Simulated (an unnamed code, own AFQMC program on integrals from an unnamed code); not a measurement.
# CH₂Al (quartet): AFQMC on the coupled-cluster ladder at distance Al1–C2 = 3.635 Å, cc-pVDZ

Aim: compute CH₂Al (quartet) with auxiliary-field quantum Monte Carlo on the same integrals as coupled cluster, and set the energies side by side.

Computed with the unnamed code, Gaussian basis, and an in-house AFQMC program on its integrals; all values are calculated. Level: cc-pVDZ, frozen cores.

Plan: PBE (unrestricted); r2SCAN (unrestricted); PBE0 (unrestricted); B3LYP (unrestricted); wB97M-V (unrestricted); B2PLYP (unrestricted); CCSD(T) on UHF; CCSDT(Q) on UHF; Phaseless AFQMC, CISD trial on UHF; Phaseless AFQMC, single-determinant trial on UHF.

## (1) What is computed

The geometry derives from a PBE0/def2-TZVP stationary point (not a proven minimum). One bond is set to the value named and the two fragments are kept rigid.

4 atoms, charge 0, spin multiplicity 4.

Atoms are counted from 1 here; the program's logs count them from 0.

Bond lengths: Al1–H3 1.613 Å, C2–H4 1.088 Å.

## (2) PBE (unrestricted)

The input, in.yaml:

```yaml
crystal:
  periodic: [false, false, false]
  atoms:
    - {symbol: Al, position_ang: [0.000000, -0.098265, 1.156277]}
    - {symbol: C, position_ang: [0.000000, 0.061450, -2.475212]}
    - {symbol: H, position_ang: [0.000000, 1.297827, 1.963389]}
    - {symbol: H, position_ang: [0.000000, 0.600369, -3.420931]}
basis:
  gaussian: {orbitals: cc-pVDZ}
magnetization: {spin_polarized: true, initial_magnetization: 3}
hamiltonian: {xc: {name: PBE}}
output: {orbitals: {seedname: orbitals}}
```

Command:

```bash
> dft run in.yaml --threads 1 --pin off --events-out ev --progress --plain --max-ram 1382MiB
```

Log:

```text
Functional definition: PBE
  name "PBE"
  cite "Perdew, Burke & Ernzerhof, Phys. Rev. Lett. 77, 3865 (1996) doi:10.1103/PhysRevLett.77.3865"
  parent pbe
  parameter kappa = 0.804
  parameter beta = 0.06672455060314922
  exchange = pbe_x(kappa = kappa, mu = beta*pi^2/3)
  correlation = pbe_c(beta = beta)
549 factors; their error is unknown
mean field evaluation 1: about -7645.3779 eV, gradient 2.6e1 eV
mean field evaluation 2: about -7505.4925 eV, gradient 5.5e1 eV
mean field evaluation 4: about -7652.1666 eV, gradient 8.2e0 eV
mean field evaluation 8: about -7652.9507 eV, gradient 7.1e-1 eV
mean field evaluation 16: about -7652.9313 eV, gradient 1.1e-3 eV
mean field evaluation 32: about -7651.8696 eV, gradient 4.9e0 eV
mean field evaluation 64: about -7652.9249 eV, gradient 4.9e-1 eV
mean field evaluation 96: about -7650.8987 eV, gradient 3.0e0 eV
mean field -7652.93129213 eV, -281.2400376427 hartree, gradient 4.2e-5 eV, S^2 3.787849; 9 other end points of the search recorded, 0 dependent functions left out
reference -7652.93132930 eV, -281.2400390087 hartree; 12, 9 occupied and 30, 33 virtual orbitals, 549 factors
Total energy: -7652.93132930 eV, -281.2400390087 hartree
```

It took 6 s on 1 thread of Intel Xeon Platinum 8259CL at 2.50GHz (Skylake/Cascade Lake), shared host.

From the report: ⟨S²⟩ of the determinant 3.788 (pure quartet: 3.75).

## (3) r2SCAN (unrestricted)

Edit in.yaml of step 2 so:

```diff
@@ -10,3 +10,2 @@
 magnetization: {spin_polarized: true, initial_magnetization: 3}
-hamiltonian: {xc: {name: PBE}}
-output: {orbitals: {seedname: orbitals}}
+hamiltonian: {xc: {name: r2SCAN}}
```

Launched as before.

Log:

```text
Functional definition: r2SCAN
  name "r2SCAN"
  cite "Furness, Kaplan, Ning, Perdew & Sun, J. Phys. Chem. Lett. 11, 8208 (2020) doi:10.1021/acs.jpclett.0c02405"
  cite "Furness, Kaplan, Ning, Perdew & Sun, J. Phys. Chem. Lett. 11, 9248 (2020) doi:10.1021/acs.jpclett.0c03077"
  parent r2scan
  parameter k0 = 0.174
  parameter k1 = 0.065
  parameter a1 = 4.9479
  exchange = r2scan_x(k0 = k0, k1 = k1, a1 = a1)
  correlation = r2scan_c
549 factors; their error is unknown
mean field evaluation 1: about -7650.3437 eV, gradient 2.4e1 eV
mean field evaluation 2: about -7568.3543 eV, gradient 5.5e1 eV
mean field evaluation 4: about -7623.1394 eV, gradient 3.6e1 eV
mean field evaluation 8: about -7653.7673 eV, gradient 1.1e1 eV
mean field evaluation 16: about -7656.9706 eV, gradient 1.5e-5 eV
mean field evaluation 32: about -7656.8097 eV, gradient 1.3e0 eV
mean field -7656.97058368 eV, -281.3884788691 hartree, gradient 2.4e-5 eV, S^2 3.864643; 4 other end points of the search recorded, 0 dependent functions left out
reference -7656.97059755 eV, -281.3884793788 hartree; 12, 9 occupied and 30, 33 virtual orbitals, 549 factors
Total energy: -7656.97059755 eV, -281.3884793788 hartree
```

It took 3.7 s on 1 thread of Intel Xeon Platinum 8259CL at 2.50GHz (Skylake/Cascade Lake), shared host.

From the report: ⟨S²⟩ of the determinant 3.865 (pure quartet: 3.75).

## (4) PBE0 (unrestricted)

Edit in.yaml of step 3 so:

```diff
@@ -10,2 +10,3 @@
 magnetization: {spin_polarized: true, initial_magnetization: 3}
-hamiltonian: {xc: {name: r2SCAN}}
+hamiltonian: {xc: {name: PBE0}}
+output: {orbitals: {seedname: orbitals}}
```

The command is unchanged.

Log:

```text
Functional definition: PBE0
  name "PBE0"
  cite "Adamo & Barone, J. Chem. Phys. 110, 6158 (1999) doi:10.1063/1.478522"
  cite "Perdew, Burke & Ernzerhof, Phys. Rev. Lett. 77, 3865 (1996) doi:10.1103/PhysRevLett.77.3865"
  parent pbe
  parameter a = 0.25
  parameter kappa = 0.804
  parameter beta = 0.06672455060314922
  exchange = (1 - a)*pbe_x(kappa = kappa, mu = beta*pi^2/3) + a*exact_x
  correlation = pbe_c(beta = beta)
401 factors; integrals over basis functions are off by at most 1.1e-3 eV
mean field evaluation 1: about -7647.9854 eV, gradient 2.2e1 eV
mean field evaluation 2: about -7578.3428 eV, gradient 5.5e1 eV
mean field evaluation 4: about -7635.2753 eV, gradient 3.7e1 eV
mean field evaluation 8: about -7651.3934 eV, gradient 8.5e0 eV
mean field evaluation 16: about -7653.7649 eV, gradient 9.0e-5 eV
mean field -7653.76490460 eV, -281.2706723358 hartree, gradient 4.0e-5 eV, S^2 3.817965; 3 other end points of the search recorded, 0 dependent functions left out
reference -7653.76493248 eV, -281.2706733604 hartree; 12, 9 occupied and 30, 33 virtual orbitals, 401 factors
Total energy: -7653.76493248 eV, -281.2706733604 hartree
```

Wall time 1.8 s (1 thread of Intel Xeon Platinum 8259CL at 2.50GHz (Skylake/Cascade Lake), shared host).

From the report: ⟨S²⟩ of the determinant 3.818 (pure quartet: 3.75).

## (5) B3LYP (unrestricted)

Edit in.yaml of step 4 so:

```diff
@@ -10,3 +10,2 @@
 magnetization: {spin_polarized: true, initial_magnetization: 3}
-hamiltonian: {xc: {name: PBE0}}
-output: {orbitals: {seedname: orbitals}}
+hamiltonian: {xc: {name: B3LYP}}
```

The command is unchanged.

Log, shortened:

```text
Functional definition: B3LYP
  name "B3LYP"
  cite "Stephens, Devlin, Chabalowski & Frisch, J. Phys. Chem. 98, 11623 (1994) doi:10.1021/j100096a001"
  cite "Becke, Phys. Rev. A 38, 3098 (1988) doi:10.1103/PhysRevA.38.3098"
  cite "Lee, Yang & Parr, Phys. Rev. B 37, 785 (1988) doi:10.1103/PhysRevB.37.785"
  cite "Vosko, Wilk & Nusair, Can. J. Phys. 58, 1200 (1980) doi:10.1139/p80-159"
[...]
401 factors; integrals over basis functions are off by at most 1.1e-3 eV
[...]
mean field -7658.93994434 eV, -281.4608515386 hartree, gradient 2.8e-5 eV, S^2 3.792970; 1 other end points of the search recorded, 0 dependent functions left out
reference -7658.94017217 eV, -281.4608599110 hartree; 12, 9 occupied and 30, 33 virtual orbitals, 401 factors
Total energy: -7658.94017217 eV, -281.4608599110 hartree
```

It took 1.4 s on 1 thread of Intel Xeon Platinum 8259CL at 2.50GHz (Skylake/Cascade Lake), shared host.

From the report: ⟨S²⟩ of the determinant 3.793 (pure quartet: 3.75).

## (6) wB97M-V (unrestricted)

Edit in.yaml of step 5 so:

```diff
@@ -10,2 +10,3 @@
 magnetization: {spin_polarized: true, initial_magnetization: 3}
-hamiltonian: {xc: {name: B3LYP}}
+hamiltonian: {xc: {name: wB97M-V}}
+output: {orbitals: {seedname: orbitals}}
```

Same command.

Log, shortened:

```text
Functional definition: wB97M-V
  name "wB97M-V"
  cite "Mardirossian & Head-Gordon, J. Chem. Phys. 144, 214110 (2016) doi:10.1063/1.4952647"
  cite "Becke, J. Chem. Phys. 107, 8554 (1997) doi:10.1063/1.475007"
  cite "Vydrov & Van Voorhis, J. Chem. Phys. 133, 244103 (2010) doi:10.1063/1.3521275"
  # Of w^i u^j: cxij and so on, Table III.
[...]
  gx(w, u) = 1 - cx + cx01*u + cx10*w
  gss(w, u) = css00 + css04*u^4 + css10*w + css20*w^2 + css43*w^4*u^3
  gos(w, u) = cos00 + cos10*w + (cos20 + cos21*u)*w^2 + (cos60 + cos61*u)*w^6
[...]
      + integral(e_c_pw_mod_opposite_spin*gos(b97_w_opposite, b97_u_opposite)) + vv10(b, c)
401 factors; integrals over basis functions are off by at most 1.1e-3 eV
145 factors; integrals over basis functions are off by at most 2.4e-5 eV
[...]
mean field -7657.06286512 eV, -281.3918701496 hartree, gradient 2.6e-5 eV, S^2 3.769049; 2 other end points of the search recorded, 0 dependent functions left out
reference -7657.06290738 eV, -281.3918717025 hartree; 12, 9 occupied and 30, 33 virtual orbitals, 401 factors
Total energy: -7657.06290738 eV, -281.3918717025 hartree
```

Wall time 5.5 s (1 thread of Intel Xeon Platinum 8259CL at 2.50GHz (Skylake/Cascade Lake), shared host).

From the report: ⟨S²⟩ of the determinant 3.769 (pure quartet: 3.75).

## (7) B2PLYP (unrestricted)

Edit in.yaml of step 6 so:

```diff
@@ -10,3 +10,3 @@
 magnetization: {spin_polarized: true, initial_magnetization: 3}
-hamiltonian: {xc: {name: wB97M-V}}
-output: {orbitals: {seedname: orbitals}}
+hamiltonian: {xc: {name: B2PLYP}}
+correlation: {electrons: outside_noble_gas}
```

The command is unchanged.

Log, shortened:

```text
Functional definition: B2PLYP
  name "B2PLYP"
  cite "Grimme, J. Chem. Phys. 124, 034108 (2006) doi:10.1063/1.2148954"
  cite "Becke, Phys. Rev. A 38, 3098 (1988) doi:10.1103/PhysRevA.38.3098"
  cite "Lee, Yang & Parr, Phys. Rev. B 37, 785 (1988) doi:10.1103/PhysRevB.37.785"
[...]
401 factors; integrals over basis functions are off by at most 1.1e-3 eV
[...]
mean field -7652.68377404 eV, -281.2309415205 hartree, gradient 6.5e-6 eV, S^2 3.828440; 8 other end points of the search recorded, 0 dependent functions left out
6 core orbitals not correlated: weight in the atoms' cores, before any rotation towards them, 1.000 or more for the frozen orbitals, at most 0.000 for the correlated occupied ones
reference -7652.68391889 eV, -281.2309468438 hartree; 6, 3 occupied and 30, 33 virtual orbitals, 401 factors
second order -3.99191722 eV of doubles, -0.00000000 eV of singles
Total energy: -7653.76173654 eV, -281.2705559119 hartree
```

It took 8.5 s on 1 thread of Intel Xeon Platinum 8259CL at 2.50GHz (Skylake/Cascade Lake), shared host.

From the report: ⟨S²⟩ of the determinant 3.828 (pure quartet: 3.75).

## (8) CCSD(T) on UHF

Edit in.yaml of step 7 so:

```diff
@@ -10,3 +10,2 @@
 magnetization: {spin_polarized: true, initial_magnetization: 3}
-hamiltonian: {xc: {name: B2PLYP}}
-correlation: {electrons: outside_noble_gas}
+correlation: {method: ccsd_t, electrons: outside_noble_gas, hamiltonian_folder: ham}
```

Same command.

Log, shortened:

```text
Functional definition: HF
  name "HF"
  cite "Fock, Z. Phys. 61, 126 (1930) doi:10.1007/BF01340294"
  parent pbe
[...]
401 factors; integrals over basis functions are off by at most 1.1e-3 eV
[...]
mean field -7639.25363683 eV, -280.7373930815 hartree, gradient 2.1e-6 eV, S^2 3.985897; 31 other end points of the search recorded, 0 dependent functions left out
determinant -7639.25363683 eV, -280.7373930815 hartree, with singles and doubles -7643.32584905 eV, -280.8870441201 hartree
determinant -7637.99042366 eV, -280.6909708537 hartree, with singles and doubles -7642.07609585 eV, -280.8411165371 hartree
determinant -7637.95305677 eV, -280.6895976456 hartree, with singles and doubles -7641.99776249 eV, -280.8382378393 hartree
determinant -7637.92815818 eV, -280.6886826393 hartree, with singles and doubles -7642.13114263 eV, -280.8431394690 hartree
[...]
determinant -7635.87707231 eV, -280.6133066241 hartree, with singles and doubles -7640.36972225 eV, -280.7784084642 hartree
determinant -7635.86713620 eV, -280.6129414787 hartree, with singles and doubles -7640.18815280 eV, -280.7717359099 hartree
determinant -7635.78104585 eV, -280.6097777166 hartree, with singles and doubles -7640.31298139 eV, -280.7763232761 hartree
6 core orbitals not correlated: weight in the atoms' cores, before any rotation towards them, 1.000 or more for the frozen orbitals, at most 0.000 for the correlated occupied ones
reference -7639.25363683 eV, -280.7373930815 hartree; 6, 3 occupied and 30, 33 virtual orbitals, 401 factors
second order -2.96372592 eV of doubles, -0.00000000 eV of singles
cycle   1  -4.07203923 eV  change    1.7e-4 eV  update   3.8e-3
[...]
cycle  12  -4.07418779 eV  change   -2.6e-6 eV  update   4.5e-6
perturbative correction -0.06617794 eV, -0.0024319943 hartree
Total energy: -7643.39400256 eV, -280.8895487156 hartree
```

Run time: 12 s. Hardware: 1 thread of Intel Xeon Platinum 8259CL at 2.50GHz (Skylake/Cascade Lake), shared host.

From the report: ⟨S²⟩ of the determinant 3.986 (pure quartet: 3.75); correlation -4.1404 eV; T1 0.058; largest double amplitude 0.10.

This run also writes the integrals to the folder ham.

(Continued in part 2 of 2.)
